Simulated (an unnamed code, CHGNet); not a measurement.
**How well does each level of theory give the formation enthalpy of B20 (FeSi-type) RuSi?**

Reference value: -0.602 ± 0.02 eV/atom (measured, 298 K, copied from a table, unchecked, no zero-point or thermal correction; as tabulated in Wang et al. (2021), doi:10.1038/s41598-021-94550-5).

Task: What do CHGNet 0.3.0, LDA, PBE, PBEsol, PBE-D4, r²SCAN+rVV10, PBE0 give, and how far is each from the reference?

Result: 
```json
[
 {"level (code)": "CHGNet 0.3.0", "value (eV/atom)": "-0.723", "difference (eV/atom)": "-0.121"},
 {"level (code)": "LDA (unnamed code)", "value (eV/atom)": "-0.695", "difference (eV/atom)": "-0.093"},
 {"level (code)": "PBE (unnamed code)", "value (eV/atom)": "-0.634", "difference (eV/atom)": "-0.032"},
 {"level (code)": "PBEsol (unnamed code)", "value (eV/atom)": "-0.706", "difference (eV/atom)": "-0.104"},
 {"level (code)": "PBE-D4 (unnamed code)", "value (eV/atom)": "-0.730", "difference (eV/atom)": "-0.128"},
 {"level (code)": "r²SCAN+rVV10 (unnamed code)", "value (eV/atom)": "-0.669", "difference (eV/atom)": "-0.067"},
 {"level (code)": "PBE0 (unnamed code)", "value (eV/atom)": "-0.903", "difference (eV/atom)": "-0.301"}
]
```

Once the reference is moved by up to 0.100 eV/atom (a margin picked here for doubts on the reference and the settings, and for temperature and zero-point motion) and values within 0.010 eV/atom count as equal, the nearest can be PBE (-0.032 eV/atom), r²SCAN+rVV10 (-0.067 eV/atom), LDA (-0.093 eV/atom) or PBEsol (-0.104 eV/atom). Farthest off among them: PBE0 (-0.301 eV/atom).

The reference isn't brought to a static lattice, while the calculations are for one, so the differences are not the levels' errors alone.  CHGNet 0.3.0: the energies of CHGNet 0.3.0 can hold anion corrections fitted to measured formation enthalpies. Each level is taken at its own relaxed cell. Cutoffs and k meshes differ between the levels. The unnamed code's density-functional and Hartree–Fock values are scalar-relativistic unless marked +SOC, with PAW data made under PBE.

Machine-learned potentials (CHGNet 0.3.0) are trained on DFT data: a solid inside that data is no test of them.

Differences are worked out from the printed values.

The unnamed code is a quantum-chemistry and plane-wave program.
